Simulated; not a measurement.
CoCl$_{2}$ in space group R-3m (No. 166; Co on 3a, Cl on 6c), plane-wave PAW r²SCAN+D4, all energies at zero smearing, with the estimated change up to a 700 eV cutoff added, with one set of potentials and settings (totals compare only within such a set). Cell of 3 atoms (1 Co, 2 Cl): -7301.930 eV.

```
element                             reference phase  E (eV/atom)
-------  ------------------------------------------  -----------
Co       Fm-3m, 1 atoms in the cell, spin-polarised   -5131.7051
Cl                        Cmce, 4 atoms in the cell   -1083.6978
```

Formation energy per atom, worked out: (-7301.930 − 1×(-5131.7051) − 2×(-1083.6978))/3 = -0.943 eV/atom (-91 kJ per mol of atoms), at 0 K, without zero-point energy or fitted corrections.

Measured, for comparison: ΔH_f (eV/atom) -1.08 [room temperature; 298 K; as given in Amanda Wang, Ryan Kingsbury, Matthew McDermott et al., Scientific Reports (2021), doi:10.1038/s41598-021-94550-5] against -0.94. The calculation is for a static lattice.

The workflow started from a Materials Project entry (that database holds measured and hypothetical structures alike); the Crystallography Open Database files this formula in space group No. 166, but the cells were not matched. Whether it is the stable phase at ambient conditions was not checked. The cell was relaxed with r²SCAN+D4 under the symmetry of its start; whether a distortion lowers the energy is not shown. Magnetic state: ferromagnetic, the only order run, not a proven ground state. The cell computed holds one magnetic atom, so no antiferromagnetic order was within reach. Other orbital occupations within this spin state were not tried. No Hubbard U is applied. The references are the lowest solids computed at this level, not always the standard phases (solids in place of the gases).

Potentials: the later of the program's two PAW sets.
